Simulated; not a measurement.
**ZrCl2: computed property card**

ZrCl2:
```yaml
crystal:
  lattice:
    - [1.69824, 0.98048, 6.56532]
    - [-1.69824, 0.98048, 6.56532]
    - [0.00000, -1.96096, 6.56532]
  atoms:
    - { symbol: Zr, position: [0.99993, 0.99993, 0.99993] }
    - { symbol: Cl, position: [0.57975, 0.57975, 0.57975] }
    - { symbol: Cl, position: [0.75343, 0.75343, 0.75343] }
```

Space group R3m (No. 160); conventional cell a = b = 3.396 Å, c = 19.696 Å, α = β = 90.00°, γ = 120.00°.

Method: plane-wave PAW r²SCAN+D4. Structure relaxed to zero pressure with the same functional. Other levels are named where they apply.

**Cell and energy**

```
Property                                                       Value
-----------------------------------------------------  -------------
Volume per atom                                             21.86 Å³
Density                                                   4.10 g/cm³
Formation energy from the elements (no fitted shifts)  -1.91 eV/atom
```

**Electronic structure**

```
Property                                                                                                                                                             Result
----------------------------------------  ---------------------------------------------------------------------------------------------------------------------------------
Band gap                                                                                                                                                 1.04 eV (indirect)
Valence-band maximum                                                            off the standard path, at k = (0.083, 0.417, -0.253) in fractions of the reciprocal vectors
Conduction-band minimum                   on the Γ–S0 line, 35 % of the way from Γ (k = -0.120, 0.000, 0.120 in fractions of the reciprocal vectors) (6 equivalent valleys)
Smallest direct gap on the standard path                                                                                                                            1.58 eV
Electron effective mass                                                                                                              0.59, 0.88, 0.95 mₑ (principal values)
Gap with spin–orbit coupling                                                                                                                                        1.00 eV
```

**Charges**

```
Item                          Value
-------------  --------------------
Bader charges  Zr +1.44, Cl -0.72 e
```

Measured values beside these (the calculation is for a static lattice, so differences also hold thermal and zero-point effects unless the basis says static lattice):

```tsv
quantity	measured	r²SCAN+D4	basis and source
ΔH_f (eV/atom)	-1.49	-1.91	room temperature; 298 K; sources disagree; as given in Amanda Wang, Ryan Kingsbury, Matthew McDermott et al., Scientific Reports (2021), doi:10.1038/s41598-021-94550-5
```

The workflow started from a Materials Project entry (that database holds measured and hypothetical structures alike); the Crystallography Open Database files this formula in space group No. 160, but the cells were not matched. Its standing as an ambient phase is unchecked. The cell was relaxed with r²SCAN+D4 under the symmetry of its start; its stability against distortions is not shown here. The run is not spin-polarised. The references are the lowest solids computed at this level, not always the standard phases (solids in place of the gases). Spin–orbit coupling is left out wherever it is not named.

Potentials: the later of the program's two PAW sets.
